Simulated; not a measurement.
Si2N2O (Cmc2_1): measured values beside static-lattice DFT from the program (plane waves, PAW), each functional on its own relaxed cell.

Basis and source of the measured values:
- gap: optical gap; temperature not stated; as given in arXiv:2009.06932
- ΔH_f: room temperature; 298 K; as given in McBride, Gordon, Reno, NASA TM-4513 (1993)

```
quantity          measured  PBEsol
--------------  ----------  ------
gap (eV)        (withheld)    4.94
ΔH_f (eV/atom)  (withheld)   -1.71
```

Problem. What belongs in the gaps?

Solution. 
- gap (eV), measured: 5.40
- ΔH_f (eV/atom), measured: -1.96

Where the basis is not the static lattice, differences also hold thermal and zero-point effects, which the calculations leave out.

Standing as an ambient phase not checked: Si2N2O, Cmc2_1 (Si on 8b, N on 8b, O on 4a). The cell was relaxed under the symmetry of its start.

Potentials: the earlier of the program's two PAW sets. The files were generated under PBE; for other functionals the program regenerates the frozen cores, and for LDA and PBEsol the local potential too.

The program is a plane-wave DFT code.

Formation energies count from the lowest solids of the elements computed at the same level, not from gases.
